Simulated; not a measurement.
Question: YN (rock salt, Fm-3m) is relaxed with the unnamed program at the LDA level (PAW). What lattice parameters of the conventional cell result?

Answer: a = 4.820 Å.

Question: Is it a metal or does it have a gap at this level?

Answer: No gap at this level.

Measured, for comparison: a (Å) 4.877 [temperature not stated; as given in G. Soto, M.G. Moreno-Armenta, A. Reyes-Serrato, Computational Materials Science (2007), arXiv:cond-mat/0703568] against 4.820. The calculation is for a static lattice.

The cell was relaxed with LDA under the symmetry of its start. No spin polarisation was allowed. Spin–orbit coupling is left out wherever it is not named.

Potentials: the earlier of the program's two PAW sets. The files were generated under PBE; for other functionals the program regenerates the frozen cores, and for LDA and PBEsol the local potential too.
